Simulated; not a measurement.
System: chalcopyrite CuGaS₂. Method: PBE (PAW).

Numerical settings: plane-wave cutoff 520 eV, 10×10×10 k mesh, Fermi–Dirac smearing 0.01 eV, no spin polarisation, scalar-relativistic PAW data made under PBE.

The cell is scaled about its equilibrium volume (c/a stays at 1.982):

Shape and atoms are relaxed at each volume.

| V (Å³/atom) | P (GPa) | direct gap at Γ (eV) |
|---|---|---|
| 18.410 | 3.39 | 0.852 |
| 18.793 | 1.60 | 0.748 |
| 19.177 | 0.00 | 0.649 |
| 19.560 | -1.43 | 0.555 |
| 19.944 | -2.69 | 0.466 |

A straight line through the gaps at Γ against ln V gives a volume deformation potential dE_g(Γ)/d ln V of -4.8 eV: the gap at Γ widens under compression.

Measured, for comparison: band gap 2.5 eV (temperature not stated, no zero-point or thermal correction, direct or pseudo-direct at Γ; as tabulated in Ghosh et al. (2024), arXiv:2401.16805).

Note: the bulk modulus comes from volumes at which shape and atoms were relaxed.

Spin–orbit coupling is not included.

The program is an electronic-structure code.
